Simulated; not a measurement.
**C2HNOS: one molecule under many settings**

Aim: run C2HNOS under a spread of inputs, and see what each costs and gives.

Program: an electronic-structure code, Gaussian basis. Level of theory: the settings change from run to run. These are calculated values, not measurements.

**1. The molecule**

An earlier PBE0-D4 in a triple-zeta def2 set relaxation fixed the geometry.

6 atoms, charge 0, spin multiplicity 1.

Atoms are counted from 1 here; the program's logs count them from 0.

Bond lengths: S1–C2 1.551 Å, C2–N3 1.206 Å, N3–C4 1.395 Å, C4–O5 1.194 Å, C4–H6 1.097 Å. Angles: S1–C2–N3 175.5°, C2–N3–C4 138.4°, N3–C4–O5 124.2°, N3–C4–H6 111.7°, O5–C4–H6 124.1°.

Geometry (Å):

```
S    -0.36453   -2.77660   -0.50160
C    -0.40885   -1.24244   -0.28075
N    -0.53590   -0.05292   -0.12920
C     0.25532    1.04639    0.20363
O     1.42353    0.98551    0.44301
H    -0.32756    1.97605    0.21881
```

**2. wB97X-V/def2-TZVPP**

in.yaml reads:

```yaml
crystal:
  periodic: [false, false, false]
  atoms:
    - {symbol: S, position_ang: [-0.364529, -2.776597, -0.501602]}
    - {symbol: C, position_ang: [-0.408850, -1.242442, -0.280748]}
    - {symbol: N, position_ang: [-0.535903, -0.052917, -0.129197]}
    - {symbol: C, position_ang: [0.255318, 1.046395, 0.203626]}
    - {symbol: O, position_ang: [1.423529, 0.985507, 0.443013]}
    - {symbol: H, position_ang: [-0.327564, 1.976053, 0.218806]}
basis:
  gaussian: {orbitals: def2-TZVPP}
hamiltonian: {xc: {name: wB97X-V}}
output: {forces: true}
```

Started as:

```console
$ dft run in.yaml --threads 2 --pin off --events-out ev --progress --plain --max-ram 4352MiB
```

Output, shortened:

```text
Functional definition: wB97X-V
  name "wB97X-V"
  cite "Mardirossian & Head-Gordon, Phys. Chem. Chem. Phys. 16, 9904 (2014) doi:10.1039/C3CP54374A"
  cite "Becke, J. Chem. Phys. 107, 8554 (1997) doi:10.1063/1.475007"
  cite "Vydrov & Van Voorhis, J. Chem. Phys. 133, 244103 (2010) doi:10.1063/1.3521275"
[...]
      + integral(e_c_pw_opposite_spin*poly(b97_u_opposite, cos0, cos1)) + vv10(b, c)
1016 factors; their error is unknown
201 factors; integrals over basis functions are off by at most 1.7e-5 eV
[...]
mean field -16460.78534847 eV, -604.9227040354 hartree, gradient 8.7e-5 eV, S^2 0.000000; 0 other end points of the search recorded, 0 dependent functions left out
[...]
reference -16460.78534690 eV, -604.9227039774 hartree; 22, 22 occupied and 158, 158 virtual orbitals, 1016 factors
Total energy: -16460.78534690 eV, -604.9227039774 hartree
Atom 0 at    -0.364529    -2.776597    -0.501602 Å, force     0.006710    -0.078430    -0.010348 eV/Å
Atom 1 at    -0.408850    -1.242442    -0.280748 Å, force     0.018379     0.103674     0.019565 eV/Å
Atom 2 at    -0.535903    -0.052917    -0.129197 Å, force    -0.200975    -0.284889    -0.085570 eV/Å
Atom 3 at     0.255318     1.046395     0.203626 Å, force    -0.043873     0.258062     0.029441 eV/Å
Atom 4 at     1.423529     0.985507     0.443013 Å, force     0.190951    -0.020487     0.037476 eV/Å
Atom 5 at    -0.327564     1.976053     0.218806 Å, force     0.028807     0.022070     0.009438 eV/Å
Dipole moment:    -0.353831     0.074599    -0.064156 e Å
```

Wall time 9 s (2 threads of Arm Neoverse V1, shared host); peak memory 0.45 GiB.

Largest force 0.359 eV/Å, dipole 1.76 D.

**3. PBE-QIDH/def2-TZVP**

Set apart from the defaults: density fitting with def2-universal-jkfit.

in.yaml, as its differences from that of step 2:

```diff
@@ -10,4 +10,4 @@
 basis:
-  gaussian: {orbitals: def2-TZVPP}
-hamiltonian: {xc: {name: wB97X-V}}
+  gaussian: {orbitals: def2-TZVP, fitting: {mean_field: def2-universal-jkfit}}
+hamiltonian: {xc: {name: PBE-QIDH}}
 output: {forces: true}
```

Same command.

Output, shortened:

```text
Functional definition: PBE-QIDH
  name "PBE-QIDH"
  cite "Brémond, Sancho-García, Pérez-Jiménez & Adamo, J. Chem. Phys. 141, 031101 (2014) doi:10.1063/1.4890314"
  cite "Perdew, Burke & Ernzerhof, Phys. Rev. Lett. 77, 3865 (1996) doi:10.1103/PhysRevLett.77.3865"
[...]
450 factors; integrals over basis functions are off by at most 8.8e-1 eV
[...]
mean field -16441.65026552 eV, -604.2195027069 hartree, gradient 4.2e-6 eV, S^2 0.000000; 0 other end points of the search recorded, 0 dependent functions left out
9 core orbitals not correlated: weight in the atoms' cores, before any rotation towards them, 1.000 or more for the frozen orbitals, at most 0.000 for the correlated occupied ones
reference -16441.65027501 eV, -604.2195030558 hartree; 13, 13 occupied and 145, 145 virtual orbitals, 450 factors
second order -27.60762444 eV of doubles, -0.00000000 eV of singles
[...]
Total energy: -16450.85281649 eV, -604.5576902175 hartree
Atom 0 at    -0.364529    -2.776597    -0.501602 Å, force    -0.009328     0.094553     0.012213 eV/Å
Atom 1 at    -0.408850    -1.242442    -0.280748 Å, force     0.034506     0.005871     0.008319 eV/Å
Atom 2 at    -0.535903    -0.052917    -0.129197 Å, force    -0.003296    -0.039069    -0.006793 eV/Å
Atom 3 at     0.255318     1.046395     0.203626 Å, force     0.088986     0.092464     0.032937 eV/Å
Atom 4 at     1.423529     0.985507     0.443013 Å, force    -0.220999     0.010326    -0.045547 eV/Å
Atom 5 at    -0.327564     1.976053     0.218806 Å, force     0.110130    -0.164144    -0.001129 eV/Å
Dipole moment:    -0.349390     0.071936    -0.063612 e Å
```

Wall time 7.5 s (2 threads of Arm Neoverse V1, shared host); peak memory 0.29 GiB.

Largest force 0.226 eV/Å, dipole 1.74 D.

**4. wB97X-V/cc-pVDZ**

Options: coordinates scaled by 1.05, a point charge of 0.50 e beside it.

in.yaml reads:

```yaml
crystal:
  periodic: [false, false, false]
  atoms:
    - {symbol: S, position_ang: [-0.382755, -2.915427, -0.526682]}
    - {symbol: C, position_ang: [-0.429293, -1.304564, -0.294785]}
    - {symbol: N, position_ang: [-0.562698, -0.055562, -0.135657]}
    - {symbol: C, position_ang: [0.268084, 1.098715, 0.213807]}
    - {symbol: O, position_ang: [1.494705, 1.034782, 0.465164]}
    - {symbol: H, position_ang: [-0.343942, 2.074856, 0.229746]}
basis:
  gaussian: {orbitals: cc-pVDZ, point_charges: [{charge: 0.50, position_ang: [6.429, -0.910, -0.343]}]}
hamiltonian: {xc: {name: wB97X-V}}
output: {forces: true}
```

Launched as before.

Output, shortened:

```text
Functional definition: wB97X-V
  name "wB97X-V"
  cite "Mardirossian & Head-Gordon, Phys. Chem. Chem. Phys. 16, 9904 (2014) doi:10.1039/C3CP54374A"
  cite "Becke, J. Chem. Phys. 107, 8554 (1997) doi:10.1063/1.475007"
  cite "Vydrov & Van Voorhis, J. Chem. Phys. 133, 244103 (2010) doi:10.1063/1.3521275"
[...]
      + integral(e_c_pw_opposite_spin*poly(b97_u_opposite, cos0, cos1)) + vv10(b, c)
768 factors; integrals over basis functions are off by at most 1.1e-3 eV
204 factors; integrals over basis functions are off by at most 9.0e-6 eV
[...]
mean field -16458.27517070 eV, -604.8304567038 hartree, gradient 2.7e-5 eV, S^2 0.000000; 0 other end points of the search recorded, 0 dependent functions left out
[...]
reference -16458.27516946 eV, -604.8304566582 hartree; 22, 22 occupied and 57, 57 virtual orbitals, 768 factors
Total energy: -16458.27516946 eV, -604.8304566582 hartree
Atom 0 at    -0.382755    -2.915427    -0.526682 Å, force    -0.145454     2.775151     0.382743 eV/Å
Atom 1 at    -0.429293    -1.304564    -0.294785 Å, force     0.029145     1.749098     0.277353 eV/Å
Atom 2 at    -0.562698    -0.055562    -0.135657 Å, force     1.160590    -2.701948    -0.168478 eV/Å
Atom 3 at     0.268084     1.098715     0.213807 Å, force     2.635610    -0.568571     0.489887 eV/Å
Atom 4 at     1.494705     1.034782     0.465164 Å, force    -4.357041     0.072088    -0.942441 eV/Å
Atom 5 at    -0.343942     2.074856     0.229746 Å, force     0.702451    -1.336246    -0.046751 eV/Å
Dipole moment:    -0.372496     0.156664    -0.047639 e Å
```

Wall time 6 s (2 threads of Arm Neoverse V1, shared host).

Largest force 4.458 eV/Å, dipole 1.95 D.

**5. revPBE0/def2-TZVP**

This run has relativity set to none, the search for lower states set to light.

in.yaml reads:

```yaml
crystal:
  periodic: [false, false, false]
  atoms:
    - {symbol: S, position_ang: [-0.364529, -2.776597, -0.501602]}
    - {symbol: C, position_ang: [-0.408850, -1.242442, -0.280748]}
    - {symbol: N, position_ang: [-0.535903, -0.052917, -0.129197]}
    - {symbol: C, position_ang: [0.255318, 1.046395, 0.203626]}
    - {symbol: O, position_ang: [1.423529, 0.985507, 0.443013]}
    - {symbol: H, position_ang: [-0.327564, 1.976053, 0.218806]}
basis:
  gaussian: {orbitals: def2-TZVP}
hamiltonian: {xc: {name: revPBE0}, pseudopotentials: {relativity: none}}
scf: {lower_state_search: light}
output: {forces: true}
```

Same command.

Output, shortened:

```text
Functional definition: revPBE0
  name "revPBE0"
  cite "Zhang & Yang, Phys. Rev. Lett. 80, 890 (1998) doi:10.1103/PhysRevLett.80.890"
  cite "Adamo & Barone, J. Chem. Phys. 110, 6158 (1999) doi:10.1063/1.478522"
  cite "Perdew, Burke & Ernzerhof, Phys. Rev. Lett. 77, 3865 (1996) doi:10.1103/PhysRevLett.77.3865"
[...]
981 factors; their error is unknown
[...]
mean field -16459.95208795 eV, -604.8920822759 hartree, gradient 3.3e-5 eV, S^2 0.000000; 0 other end points of the search recorded, 0 dependent functions left out
[...]
reference -16459.95211789 eV, -604.8920833762 hartree; 22, 22 occupied and 145, 145 virtual orbitals, 981 factors
Total energy: -16459.95211789 eV, -604.8920833762 hartree
Atom 0 at    -0.364529    -2.776597    -0.501602 Å, force    -0.001395    -0.190352    -0.028869 eV/Å
Atom 1 at    -0.408850    -1.242442    -0.280748 Å, force     0.013530    -0.038158    -0.002717 eV/Å
Atom 2 at    -0.535903    -0.052917    -0.129197 Å, force    -0.138899     0.067570    -0.019587 eV/Å
Atom 3 at     0.255318     1.046395     0.203626 Å, force    -0.087177     0.123504     0.000112 eV/Å
Atom 4 at     1.423529     0.985507     0.443013 Å, force     0.225860     0.019518     0.050889 eV/Å
Atom 5 at    -0.327564     1.976053     0.218806 Å, force    -0.011919     0.017918     0.000172 eV/Å
Dipole moment:    -0.350728     0.046029    -0.067776 e Å
```

It took 3 s on 2 threads of Arm Neoverse V1, shared host; peak memory 0.32 GiB.

Largest force 0.232 eV/Å, dipole 1.73 D.

**6. B2PLYP/cc-pVDZ**

Set apart from the defaults: charge +1, multiplicity 2.

in.yaml, as its differences from that of step 5:

```diff
@@ -10,5 +10,6 @@
 basis:
-  gaussian: {orbitals: def2-TZVP}
-hamiltonian: {xc: {name: revPBE0}, pseudopotentials: {relativity: none}}
-scf: {lower_state_search: light}
+  gaussian: {orbitals: cc-pVDZ}
+total_charge: 1
+magnetization: {spin_polarized: true, initial_magnetization: 1}
+hamiltonian: {xc: {name: B2PLYP}}
 output: {forces: true}
```

The command is unchanged.

Output, shortened:

```text
Functional definition: B2PLYP
  name "B2PLYP"
  cite "Grimme, J. Chem. Phys. 124, 034108 (2006) doi:10.1063/1.2148954"
  cite "Becke, Phys. Rev. A 38, 3098 (1988) doi:10.1103/PhysRevA.38.3098"
  cite "Lee, Yang & Parr, Phys. Rev. B 37, 785 (1988) doi:10.1103/PhysRevB.37.785"
[...]
765 factors; integrals over basis functions are off by at most 9.8e-4 eV
[...]
mean field -16436.86712498 eV, -604.0437255344 hartree, gradient 2.2e-6 eV, S^2 0.862011; 6 other end points of the search recorded, 0 dependent functions left out
9 core orbitals not correlated: weight in the atoms' cores, before any rotation towards them, 1.000 or more for the frozen orbitals, at most 0.000 for the correlated occupied ones
reference -16436.86726042 eV, -604.0437305118 hartree; 13, 12 occupied and 57, 58 virtual orbitals, 765 factors
second order -23.31869113 eV of doubles, -0.00000000 eV of singles
[...]
Total energy: -16443.16330703 eV, -604.2751059569 hartree
Atom 0 at    -0.364529    -2.776597    -0.501602 Å, force     0.036934    -2.307605    -0.338489 eV/Å
Atom 1 at    -0.408850    -1.242442    -0.280748 Å, force    -0.134598     2.038894     0.277145 eV/Å
Atom 2 at    -0.535903    -0.052917    -0.129197 Å, force    -0.898839    -2.248997    -0.527160 eV/Å
Atom 3 at     0.255318     1.046395     0.203626 Å, force     1.335483     3.129035     0.751701 eV/Å
Atom 4 at     1.423529     0.985507     0.443013 Å, force    -0.151314    -0.697996    -0.136335 eV/Å
Atom 5 at    -0.327564     1.976053     0.218806 Å, force    -0.187667     0.086670    -0.026862 eV/Å
Dipole moment:    -0.480187    -0.369384    -0.157686 e Å
```

It took 16 s on 2 threads of Arm Neoverse V1, shared host; peak memory 0.25 GiB.

Largest force 3.484 eV/Å, ⟨S²⟩ 0.862. The spin excess of 0.11 shows a contaminated determinant.

**7. r2SCAN50/pcseg-2**

Options: multiplicity 3, atoms shaken by 0.15 Å, D4 dispersion, the search for lower states set to full.

in.yaml reads:

```yaml
crystal:
  periodic: [false, false, false]
  atoms:
    - {symbol: S, position_ang: [-0.130485, -2.739173, -0.480032]}
    - {symbol: C, position_ang: [-0.385876, -1.203584, -0.212859]}
    - {symbol: N, position_ang: [-0.525530, -0.059333, -0.178813]}
    - {symbol: C, position_ang: [0.355720, 1.020706, 0.318389]}
    - {symbol: O, position_ang: [1.108143, 1.043423, 0.387551]}
    - {symbol: H, position_ang: [-0.334409, 1.851671, 0.281190]}
basis:
  gaussian: {orbitals: pcseg-2}
magnetization: {spin_polarized: true, initial_magnetization: 2}
hamiltonian: {xc: {name: r2SCAN50}, dispersion: d4}
scf: {lower_state_search: full}
output: {forces: true}
```

Launched as before.

Output, shortened:

```text
Functional definition: r2SCAN50
  name "r2SCAN50"
  cite "Bursch, Neugebauer, Ehlert & Grimme, J. Chem. Phys. 156, 134105 (2022) doi:10.1063/5.0086040"
  cite "Furness, Kaplan, Ning, Perdew & Sun, J. Phys. Chem. Lett. 11, 8208 (2020) doi:10.1021/acs.jpclett.0c02405"
  cite "Furness, Kaplan, Ning, Perdew & Sun, J. Phys. Chem. Lett. 11, 9248 (2020) doi:10.1021/acs.jpclett.0c03077"
  parent r2scan
[...]
1065 factors; their error is unknown
[...]
mean field -16428.92159983 eV, -603.7517328708 hartree, gradient 9.7e-6 eV, S^2 2.015819; 11 other end points of the search recorded, 0 dependent functions left out
[...]
reference -16428.92160763 eV, -603.7517331575 hartree; 23, 21 occupied and 145, 147 virtual orbitals, 1065 factors
Total energy: -16428.96394381 eV, -603.7532889834 hartree
Atom 0 at    -0.130485    -2.739173    -0.480032 Å, force     0.077945    -2.493068    -0.214956 eV/Å
Atom 1 at    -0.385876    -1.203584    -0.212859 Å, force     1.467478    -4.830110    -0.100067 eV/Å
Atom 2 at    -0.525530    -0.059333    -0.178813 Å, force    -3.816717     3.611951    -0.926957 eV/Å
Atom 3 at     0.355720     1.020706     0.318389 Å, force  -192.031606    -1.548097   -18.141971 eV/Å
Atom 4 at     1.108143     1.043423     0.387551 Å, force   196.480938     3.630465    18.791495 eV/Å
Atom 5 at    -0.334409     1.851671     0.281190 Å, force    -2.178039     1.628858     0.592456 eV/Å
Dipole moment:     0.233337     0.164510     0.139338 e Å
```

Wall time 84 s (2 threads of Arm Neoverse V1, shared host); peak memory 0.66 GiB.

Largest force 197.411 eV/Å, dipole 1.53 D, ⟨S²⟩ 2.016.

**8. B3LYP/def2-SVPD**

This run has charge -1, multiplicity 2, atoms shaken by 0.15 Å, a grid of angular degree 23, D3(BJ) with three-body dispersion.

in.yaml reads:

```yaml
crystal:
  periodic: [false, false, false]
  atoms:
    - {symbol: S, position_ang: [-0.575712, -2.826191, -0.712313]}
    - {symbol: C, position_ang: [-0.437227, -1.180459, 0.030544]}
    - {symbol: N, position_ang: [-0.747515, -0.198400, -0.412632]}
    - {symbol: C, position_ang: [0.280401, 0.931937, 0.371677]}
    - {symbol: O, position_ang: [1.403236, 1.143406, 0.281436]}
    - {symbol: H, position_ang: [-0.354890, 1.813358, 0.114234]}
basis:
  gaussian: {orbitals: def2-SVPD, final_grid: {core_spheres: 8, valence_spheres: 7, degree: 23}}
total_charge: -1
magnetization: {spin_polarized: true, initial_magnetization: 1}
hamiltonian: {xc: {name: B3LYP}, dispersion: d3bjatm}
output: {forces: true}
```

Launched as before.

Output, shortened:

```text
Functional definition: B3LYP
  name "B3LYP"
  cite "Stephens, Devlin, Chabalowski & Frisch, J. Phys. Chem. 98, 11623 (1994) doi:10.1021/j100096a001"
  cite "Becke, Phys. Rev. A 38, 3098 (1988) doi:10.1103/PhysRevA.38.3098"
  cite "Lee, Yang & Parr, Phys. Rev. B 37, 785 (1988) doi:10.1103/PhysRevB.37.785"
  cite "Vosko, Wilk & Nusair, Can. J. Phys. 58, 1200 (1980) doi:10.1139/p80-159"
[...]
1037 factors; their error is unknown
[...]
mean field -16452.72883075 eV, -604.6266324698 hartree, gradient 4.8e-5 eV, S^2 0.784307; 2 other end points of the search recorded, 0 dependent functions left out
[...]
reference -16452.72908802 eV, -604.6266419243 hartree; 23, 22 occupied and 95, 96 virtual orbitals, 1037 factors
Total energy: -16452.95092924 eV, -604.6347944390 hartree
Atom 0 at    -0.575712    -2.826191    -0.712313 Å, force     0.280714     0.653885     1.215093 eV/Å
Atom 1 at    -0.437227    -1.180459     0.030544 Å, force     1.783173   -14.503484     1.386424 eV/Å
Atom 2 at    -0.747515    -0.198400    -0.412632 Å, force    -0.917408    11.284569    -1.801663 eV/Å
Atom 3 at     0.280401     0.931937     0.371677 Å, force    -6.959742     2.778043    -1.751990 eV/Å
Atom 4 at     1.403236     1.143406     0.281436 Å, force     6.706948    -0.874903     0.125073 eV/Å
Atom 5 at    -0.354890     1.813358     0.114234 Å, force    -0.893685     0.661890     0.827064 eV/Å
Dipole moment:     0.000810     0.698970     0.213214 e Å
```

Wall time 4.1 s (2 threads of Arm Neoverse V1, shared host); peak memory 0.27 GiB.

Largest force 14.678 eV/Å, ⟨S²⟩ 0.784.

**9. B97/6-31G***

Set apart from the defaults: atoms shaken by 0.08 Å, density fitting with cc-pVTZ-jkfit.

in.yaml reads:

```yaml
crystal:
  periodic: [false, false, false]
  atoms:
    - {symbol: S, position_ang: [-0.264470, -2.739755, -0.458399]}
    - {symbol: C, position_ang: [-0.411579, -1.196140, -0.282601]}
    - {symbol: N, position_ang: [-0.566784, -0.049954, -0.086924]}
    - {symbol: C, position_ang: [0.310483, 1.030208, 0.183641]}
    - {symbol: O, position_ang: [1.506982, 0.965916, 0.406606]}
    - {symbol: H, position_ang: [-0.102890, 1.750462, 0.138309]}
basis:
  gaussian: {orbitals: "6-31G*", fitting: {mean_field: cc-pVTZ-jkfit}}
hamiltonian: {xc: {name: B97}}
```

The command is unchanged.

Output, shortened:

```text
Functional definition: B97
  name "B97"
  cite "Becke, J. Chem. Phys. 107, 8554 (1997) doi:10.1063/1.475007"
[...]
      + integral(e_c_pw_opposite_spin*poly(b97_u_opposite, cos0, cos1, cos2))
467 factors; integrals over basis functions are off by at most 2.0e-1 eV
[...]
mean field -16455.83400906 eV, -604.7407456679 hartree, gradient 3.1e-5 eV, S^2 0.000000; 0 other end points of the search recorded, 0 dependent functions left out
reference -16455.83402440 eV, -604.7407462317 hartree; 22, 22 occupied and 59, 59 virtual orbitals, 467 factors
Total energy: -16455.83402440 eV, -604.7407462317 hartree
```

Run time: 2 s. Hardware: 2 threads of Arm Neoverse V1, shared host.

**10. r2SCAN/6-31G***

Set apart from the defaults: finite nuclei, D4 dispersion.

in.yaml reads:

```yaml
crystal:
  periodic: [false, false, false]
  atoms:
    - {symbol: S, position_ang: [-0.364529, -2.776597, -0.501602]}
    - {symbol: C, position_ang: [-0.408850, -1.242442, -0.280748]}
    - {symbol: N, position_ang: [-0.535903, -0.052917, -0.129197]}
    - {symbol: C, position_ang: [0.255318, 1.046395, 0.203626]}
    - {symbol: O, position_ang: [1.423529, 0.985507, 0.443013]}
    - {symbol: H, position_ang: [-0.327564, 1.976053, 0.218806]}
basis:
  gaussian: {orbitals: "6-31G*", nuclear_model: gaussian}
hamiltonian: {xc: {name: r2SCAN}, dispersion: d4}
```

The command is unchanged.

Output:

```text
Functional definition: r2SCAN
  name "r2SCAN"
  cite "Furness, Kaplan, Ning, Perdew & Sun, J. Phys. Chem. Lett. 11, 8208 (2020) doi:10.1021/acs.jpclett.0c02405"
  cite "Furness, Kaplan, Ning, Perdew & Sun, J. Phys. Chem. Lett. 11, 9248 (2020) doi:10.1021/acs.jpclett.0c03077"
  parent r2scan
  parameter k0 = 0.174
  parameter k1 = 0.065
  parameter a1 = 4.9479
  exchange = r2scan_x(k0 = k0, k1 = k1, a1 = a1)
  correlation = r2scan_c
887 factors; their error is unknown
mean field evaluation 1: about -16451.1763 eV, gradient 5.6e1 eV
mean field evaluation 2: about -16416.9773 eV, gradient 1.3e2 eV
mean field evaluation 4: about -16457.2141 eV, gradient 1.5e1 eV
mean field evaluation 8: about -16457.7712 eV, gradient 2.2e-1 eV
mean field evaluation 16: about -16457.7266 eV, gradient 2.6e-4 eV
mean field -16457.72657307 eV, -604.8102961125 hartree, gradient 4.8e-5 eV, S^2 0.000000; 0 other end points of the search recorded, 0 dependent functions left out
reference -16457.72657963 eV, -604.8102963537 hartree; 22, 22 occupied and 59, 59 virtual orbitals, 887 factors
Total energy: -16457.75841640 eV, -604.8114663332 hartree
```

Wall time 2.2 s (2 threads of Arm Neoverse V1, shared host).

**11. The runs in one table**

```
             level  charge  multiplicity              geometry  functions  energy (eV)   time
wB97X-V/def2-TZVPP       0             1               relaxed        180   -16460.785    9 s
PBE-QIDH/def2-TZVP       0             1               relaxed        167   -16450.853  7.5 s
   wB97X-V/cc-pVDZ       0             1  scaled, point charge         79   -16458.275    6 s
 revPBE0/def2-TZVP       0             1               relaxed        167   -16459.952    3 s
    B2PLYP/cc-pVDZ       1             2               relaxed         79   -16443.163   16 s
  r2SCAN50/pcseg-2       0             3                shaken        168   -16428.964   84 s
   B3LYP/def2-SVPD      -1             2                shaken        118   -16452.951  4.1 s
        B97/6-31G*       0             1                shaken         81   -16455.834    2 s
     r2SCAN/6-31G*       0             1               relaxed         81   -16457.758  2.2 s
```

**12. What came out**

| quantity | value |
| --- | --- |
| runs | 9 |
| quickest | B97/6-31G*, 2 s |
| slowest | r2SCAN50/pcseg-2, 84 s |
| spread of total energies, same state and geometry | 9.9 eV |
| dipole, same state and geometry | 1.73 to 1.76 D |

Run time spans a factor of 43, from B97/6-31G* to r2SCAN50/pcseg-2. The jobs differ in tasks and options as well as level. The totals spread over 10 eV; they can't be compared across methods or bases. At the PBE0-D4/def2-TZVP geometry and in the same state, runs without warnings or point charges leave forces up to 0.36 eV/Å (wB97X-V/def2-TZVPP). At that geometry and state the dipole changes by 2 % between the lowest and highest value.
